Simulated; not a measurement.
# AlH4+ (triplet): correlated methods under varied settings at distance Al1–H5 = 3.584 Å

Aim: run AlH4+ (triplet) at one geometry under a spread of methods and options, and see what each costs and gives.

Computed with an electronic-structure code, Gaussian basis. Level: the settings change from run to run.

21 further runs of the same task are left out: 12 for a known fault of the program, 8 that didn't finish, 1 set aside as unsound or not needed.

**1. The system**

The geometry derives from a PBE0/def2-TZVP stationary point (not a proven minimum). One bond is set to the value named and the two fragments are kept rigid.

5 atoms, charge 1, spin multiplicity 3.

Atoms are counted from 1 here; the program's logs count them from 0.

Bond lengths: Al1–H2 1.663 Å, Al1–H3 1.663 Å, Al1–H4 1.663 Å. Angles: H2–Al1–H3 135.7°, H2–Al1–H4 64.5°, H3–Al1–H4 135.7°.

**2. BCCD(T) on UHF/def2-SVP**

in.yaml

```yaml
crystal:
  periodic: [false, false, false]
  atoms:
    - {symbol: Al, position_ang: [-0.023778, 0.052780, 0.023346]}
    - {symbol: H, position_ang: [0.597402, 1.463209, 0.649263]}
    - {symbol: H, position_ang: [-0.648732, -1.354636, 0.652281]}
    - {symbol: H, position_ang: [-0.653673, 1.456301, -0.609352]}
    - {symbol: H, position_ang: [1.341527, -2.977744, -1.317146]}
basis:
  gaussian: {orbitals: def2-SVP}
total_charge: 1
magnetization: {spin_polarized: true, initial_magnetization: 2}
hamiltonian: {pseudopotentials: {relativity: scalar}}
correlation: {method: bccd_t, electrons: all, diis_vectors: 2}
```

On the command line:

```console
$ dft run in.yaml --threads 1 --pin off --events-out ev --progress --plain --max-ram 2393MiB
```

The program printed (excerpt; [...] marks lines left out):

```text
Functional definition: HF
  name "HF"
  cite "Fock, Z. Phys. 61, 126 (1930) doi:10.1007/BF01340294"
  parent pbe
[...]
367 factors; integrals over basis functions are off by at most 2.1e-3 eV
[...]
mean field -6641.68941787 eV, -244.0775842078 hartree, gradient 8.7e-6 eV, S^2 2.037477; 1 other end points of the search recorded, 0 dependent functions left out
determinant -6641.68941787 eV, -244.0775842078 hartree, with singles and doubles -6644.10154328 eV, -244.1662281819 hartree
determinant -6638.29719793 eV, -243.9529224245 hartree, with singles and doubles -6640.95837279 eV, -244.0507187969 hartree
reference -6641.68941787 eV, -244.0775842078 hartree; 9, 7 occupied and 29, 31 virtual orbitals, 367 factors
second order -1.79612419 eV of doubles, -0.00000000 eV of singles
cycle   1  -2.38045250 eV  change   -1.7e-1 eV  update   1.8e-2
[...]
cycle  10  -2.38561367 eV  change    1.3e-6 eV  update   1.3e-5
perturbative correction -0.04433973 eV, -0.0016294549 hartree
Total energy: -6644.11937126 eV, -244.1668833481 hartree
Relativity: scalar
```

Wall time 1.6 s (1 thread of Arm Neoverse V1, shared host).

From the report: ⟨S²⟩ of the determinant 2.037 (pure triplet: 2.00); correlation -2.4300 eV; largest double amplitude 0.05.

**3. NEVPT2(4,5)/cc-pVDZ**

in.yaml: that of step 2 with these lines changed.

```diff
@@ -9,6 +9,6 @@
 basis:
-  gaussian: {orbitals: def2-SVP}
+  gaussian: {orbitals: cc-pVDZ}
 total_charge: 1
-magnetization: {spin_polarized: true, initial_magnetization: 2}
+magnetization: {spin_polarized: false, initial_magnetization: 2}
 hamiltonian: {pseudopotentials: {relativity: scalar}}
-correlation: {method: bccd_t, electrons: all, diis_vectors: 2}
+correlation: {method: sc_nevpt2, electrons: outside_noble_gas, active_space: {window: {electrons: 4, orbitals: 5}, states: [{multiplicity: 3, weights: [0.5, 0.5, 1]}, {multiplicity: 5, weights: [1]}], root: 2}}
```

The command is unchanged.

The program printed (excerpt; [...] marks lines left out):

```text
Functional definition: HF
  name "HF"
  cite "Fock, Z. Phys. 61, 126 (1930) doi:10.1007/BF01340294"
  parent pbe
[...]
695 factors; integrals over basis functions are off by at most 2.4e-7 eV
[...]
mean field -6643.57708082 eV, -244.1469545419 hartree, gradient 6.8e-7 eV, S^2 2.000000; 2 other end points of the search recorded, 0 dependent functions left out
reference -6643.57708082 eV, -244.1469545419 hartree; 9, 7 occupied and 29, 31 virtual orbitals, 695 factors
state -6643.46677341 eV, -244.1429008194 hartree
state -6640.15312408 eV, -244.0211264526 hartree
state -6639.64010989 eV, -244.0022735286 hartree
state -6643.46677341 eV, -244.1429008194 hartree; corrected -6645.40397452 eV, -244.2140916472 hartree
state -6640.15312408 eV, -244.0211264526 hartree; corrected -6642.08613461 eV, -244.0921632794 hartree
state -6639.64010989 eV, -244.0022735286 hartree; corrected -6641.14129159 eV, -244.0574409386 hartree
state -6639.53809200 eV, -243.9985244405 hartree
state -6639.53809200 eV, -243.9985244405 hartree; corrected -6641.03071013 eV, -244.0533771450 hartree
Total energy: -6641.14129159 eV, -244.0574409386 hartree
Relativity: scalar
```

It took 1.9 s on 1 thread of Arm Neoverse V1, shared host.

From the report: 100 determinants; active occupations (of the averaged states) 1.17, 1.15, 1.00, 0.67, 0.02.

**4. MP2 on UHF/cc-pVDZ**

in.yaml

```yaml
crystal:
  periodic: [false, false, false]
  atoms:
    - {symbol: Al, position_ang: [-0.023778, 0.052780, 0.023346]}
    - {symbol: H, position_ang: [0.597402, 1.463209, 0.649263]}
    - {symbol: H, position_ang: [-0.648732, -1.354636, 0.652281]}
    - {symbol: H, position_ang: [-0.653673, 1.456301, -0.609352]}
    - {symbol: H, position_ang: [1.341527, -2.977744, -1.317146]}
basis:
  gaussian: {orbitals: cc-pVDZ}
total_charge: 1
magnetization: {spin_polarized: true, initial_magnetization: 2}
correlation: {method: mp2, electrons: valence}
```

The command is unchanged.

The program printed:

```text
Functional definition: HF
  name "HF"
  cite "Fock, Z. Phys. 61, 126 (1930) doi:10.1007/BF01340294"
  parent pbe
  exchange = exact_x
  correlation = 0
352 factors; integrals over basis functions are off by at most 1.2e-3 eV
mean field evaluation 1: about -6632.1630 eV, gradient 7.3e0 eV
mean field evaluation 2: about -6632.1644 eV, gradient 7.3e0 eV
mean field evaluation 4: about -6633.0368 eV, gradient 6.7e-1 eV
mean field evaluation 8: about -6633.0544 eV, gradient 5.8e-3 eV
mean field -6633.05436625 eV, -243.7602519141 hartree, gradient 4.1e-6 eV, S^2 2.038241; 0 other end points of the search recorded, 0 dependent functions left out
5 core orbitals not correlated: weight in the atoms' cores, before any rotation towards them, 1.000 or more for the frozen orbitals, at most 0.000 for the correlated occupied ones
reference -6633.05436625 eV, -243.7602519141 hartree; 4, 2 occupied and 29, 31 virtual orbitals, 352 factors
second order -1.57248457 eV of doubles, -0.00000000 eV of singles
Total energy: -6634.62685083 eV, -243.8180396563 hartree
```

It took 0.21 s on 1 thread of Arm Neoverse V1, shared host.

From the report: ⟨S²⟩ of the determinant 2.038 (pure triplet: 2.00).

**5. NEVPT2(2,3)/cc-pVDZ**

in.yaml: that of step 4 with these lines changed.

```diff
@@ -11,3 +11,3 @@
 total_charge: 1
-magnetization: {spin_polarized: true, initial_magnetization: 2}
-correlation: {method: mp2, electrons: valence}
+magnetization: {spin_polarized: false, initial_magnetization: 2}
+correlation: {method: sc_nevpt2, electrons: valence, active_space: {window: {electrons: 2, orbitals: 3}}}
```

Same command.

The program printed:

```text
Functional definition: HF
  name "HF"
  cite "Fock, Z. Phys. 61, 126 (1930) doi:10.1007/BF01340294"
  parent pbe
  exchange = exact_x
  correlation = 0
352 factors; integrals over basis functions are off by at most 1.2e-3 eV
mean field evaluation 1: about -6631.8840 eV, gradient 8.5e0 eV
mean field evaluation 2: about -6631.8854 eV, gradient 8.5e0 eV
mean field evaluation 4: about -6632.8060 eV, gradient 1.1e0 eV
mean field evaluation 8: about -6632.8405 eV, gradient 2.6e-4 eV
mean field evaluation 16: about -6630.7949 eV, gradient 9.8e0 eV
mean field -6632.84047345 eV, -243.7523914986 hartree, gradient 6.8e-7 eV, S^2 2.000000; 2 other end points of the search recorded, 0 dependent functions left out
reference -6632.84047345 eV, -243.7523914986 hartree; 9, 7 occupied and 29, 31 virtual orbitals, 352 factors
state -6632.84047345 eV, -243.7523914986 hartree
state -6632.84047345 eV, -243.7523914986 hartree; corrected -6634.67683414 eV, -243.8198765091 hartree
WARN: 1 active orbitals are nearly empty or full. The corrections depend on them more than the energy does, and are more stable in an active space without them
Total energy: -6634.67683414 eV, -243.8198765091 hartree
```

It took 0.39 s on 1 thread of Arm Neoverse V1, shared host.

From the report: 4 determinants; active occupations 1.00, 1.00, 0.00. The report marks this result as in doubt.

**6. BCCD(T) on UHF/def2-mTZVP**

in.yaml: that of step 5 with these lines changed.

```diff
@@ -9,5 +9,7 @@
 basis:
-  gaussian: {orbitals: cc-pVDZ}
+  gaussian: {orbitals: def2-mTZVP}
 total_charge: 1
-magnetization: {spin_polarized: false, initial_magnetization: 2}
-correlation: {method: sc_nevpt2, electrons: valence, active_space: {window: {electrons: 2, orbitals: 3}}}
+magnetization: {spin_polarized: true, initial_magnetization: 2}
+correlation: {method: bccd_t, electrons: valence}
+accuracy: high
+output: {forces: true}
```

The command is unchanged.

The program printed (excerpt; [...] marks lines left out):

```text
Functional definition: HF
  name "HF"
  cite "Fock, Z. Phys. 61, 126 (1930) doi:10.1007/BF01340294"
  parent pbe
[...]
653 factors; integrals over basis functions are off by at most 3.4e-9 eV
[...]
mean field -6632.94625825 eV, -243.7562790183 hartree, gradient 8.6e-8 eV, S^2 2.045098; 1 other end points of the search recorded, 0 dependent functions left out
determinant -6632.94625825 eV, -243.7562790183 hartree, with singles and doubles -6634.60938945 eV, -243.8173979625 hartree
determinant -6629.56621984 eV, -243.6320648978 hartree, with singles and doubles -6631.60457130 eV, -243.7069729324 hartree
5 core orbitals not correlated: weight in the atoms' cores, before any rotation towards them, 1.000 or more for the frozen orbitals, at most 0.000 for the correlated occupied ones
reference -6632.94625825 eV, -243.7562790183 hartree; 4, 2 occupied and 25, 27 virtual orbitals, 653 factors
second order -1.11952484 eV of doubles, -0.00000000 eV of singles
cycle   1  -1.64712058 eV  change   -5.1e-2 eV  update   1.9e-2
[...]
cycle  25  -1.66283139 eV  change  -1.3e-11 eV  update  5.8e-10
perturbative correction -0.03191526 eV, -0.0011728642 hartree
[...]
Total energy: -6634.64100490 eV, -243.8185598088 hartree
Atom 0 at    -0.023778     0.052780     0.023346 Å, force    -1.021636    -1.098641     1.021545 eV/Å
Atom 1 at     0.597402     1.463209     0.649263 Å, force     0.400292     0.156951     0.060863 eV/Å
Atom 2 at    -0.648732    -1.354636     0.652281 Å, force     0.665708     0.791851    -0.666066 eV/Å
Atom 3 at    -0.653673     1.456301    -0.609352 Å, force    -0.059311     0.154413    -0.401510 eV/Å
Atom 4 at     1.341527    -2.977744    -1.317146 Å, force     0.014947    -0.004574    -0.014832 eV/Å
Dipole moment:     0.099329     0.211679    -0.099896 e Å
```

Run time: 3 s. Hardware: 1 thread of Arm Neoverse V1, shared host.

From the report: ⟨S²⟩ of the determinant 2.045 (pure triplet: 2.00); correlation -1.6947 eV; largest double amplitude 0.05.

**7. CCSDT(Q)/B/cc-pVDZ**

in.yaml: that of step 6 with these lines changed.

```diff
@@ -9,7 +9,6 @@
 basis:
-  gaussian: {orbitals: def2-mTZVP}
+  gaussian: {orbitals: cc-pVDZ, point_charges: [{charge: 1.00, position_ang: [4.350, 0.060, -0.531]}]}
 total_charge: 1
 magnetization: {spin_polarized: true, initial_magnetization: 2}
-correlation: {method: bccd_t, electrons: valence}
-accuracy: high
-output: {forces: true}
+hamiltonian: {xc: {name: r2SCAN}}
+correlation: {method: ccsdt_q_b, electrons: valence}
```

The command is unchanged.

The program printed (excerpt; [...] marks lines left out):

```text
Functional definition: r2SCAN
  name "r2SCAN"
  cite "Furness, Kaplan, Ning, Perdew & Sun, J. Phys. Chem. Lett. 11, 8208 (2020) doi:10.1021/acs.jpclett.0c02405"
  cite "Furness, Kaplan, Ning, Perdew & Sun, J. Phys. Chem. Lett. 11, 9248 (2020) doi:10.1021/acs.jpclett.0c03077"
  parent r2scan
[...]
695 factors; integrals over basis functions are off by at most 2.4e-7 eV
[...]
mean field -6643.60556050 eV, -244.1480011506 hartree, gradient 2.4e-6 eV, S^2 2.015015; 0 other end points of the search recorded, 0 dependent functions left out
5 core orbitals not correlated: weight in the atoms' cores, before any rotation towards them, 1.000 or more for the frozen orbitals, at most 0.000 for the correlated occupied ones
reference -6629.44824778 eV, -243.6277295043 hartree; 4, 2 occupied and 29, 31 virtual orbitals, 695 factors
second order -1.71933274 eV of doubles, -0.13530176 eV of singles
cycle   1  -2.23551912 eV  change   -3.8e-1 eV  update   5.7e-2
[...]
cycle  19  -2.48637567 eV  change    1.8e-7 eV  update   3.3e-7
perturbative correction -0.00088198 eV, -0.0000324123 hartree
Total energy: -6631.93550542 eV, -243.7191345370 hartree
```

Run time: 8.5 s. Hardware: 1 thread of Arm Neoverse V1, shared host.

From the report: ⟨S²⟩ of the determinant 2.015 (pure triplet: 2.00); correlation -2.4873 eV; T1 0.030; largest double amplitude 0.05. The orbitals are Kohn-Sham ones, so correlation energy and T1 don't compare with those on Hartree-Fock orbitals.

**8. The runs in one table**

Where basis and cores are those of an earlier FCI/cc-pVDZ run (-6635.2969 eV), and the state is the same kind, the miss against it is given. † marks a result that the program doubts.

```csv
level,correlated,functions,energy (eV),from FCI (meV),time
BCCD(T) on UHF/def2-SVP (relativity set),all,38,-6644.1194,,1.6 s
"NEVPT2(4,5)/cc-pVDZ (excited root 2 of an average, relativity set)",outside noble gas,38,-6641.1413,,1.9 s
MP2 on UHF/cc-pVDZ,valence,38,-6634.6269,670.0,0.21 s
"NEVPT2(2,3)/cc-pVDZ †",valence,38,-6634.6768,,0.39 s
BCCD(T) on UHF/def2-mTZVP,valence,34,-6634.6410,,3 s
"CCSDT(Q)/B/cc-pVDZ (beside a point charge, on r2SCAN orbitals)",valence,38,-6631.9355,,8.5 s
```

**9. What came out**

```
quantity                                                                  value
    runs                                                                      6
quickest                                             MP2 on UHF/cc-pVDZ, 0.21 s
 slowest  CCSDT(Q)/B/cc-pVDZ (beside a point charge, on r2SCAN orbitals), 8.5 s
```

What this shows: Total energies in different bases, with other cores or another treatment of relativity can't be set against each other. CCSDT(Q)/B/cc-pVDZ (beside a point charge, on r2SCAN orbitals) took 41 times as long as MP2 on UHF/cc-pVDZ; the jobs differ in more than the method.
